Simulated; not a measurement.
According to the unnamed program at the PBEsol level (PAW), Bi in the A7 (α-As type) structure (R-3m) relaxes to a = 4.525 Å, c = 11.651 Å.

Electronic character: no gap, with almost no states at the Fermi level (zero-gap or semimetallic).

Measured, for comparison: V (Å³/atom) 35.13 [static lattice; 0 K; as given in K. Lejaeghere, V. Van Speybroeck, G. Van Oost et al., Critical reviews in solid state and materials sciences (2013), arXiv:1204.2733] against 34.44. The calculation is for a static lattice.

Symmetry was held in the PBEsol relaxation. Axis ratios of metals converge slowly with the k-mesh, so a and c are less sure than the volume. Spin–orbit coupling is left out wherever it is not named.

Potentials: the earlier of the program's two PAW sets. The files were generated under PBE; for other functionals the program regenerates the frozen cores, and for LDA and PBEsol the local potential too.
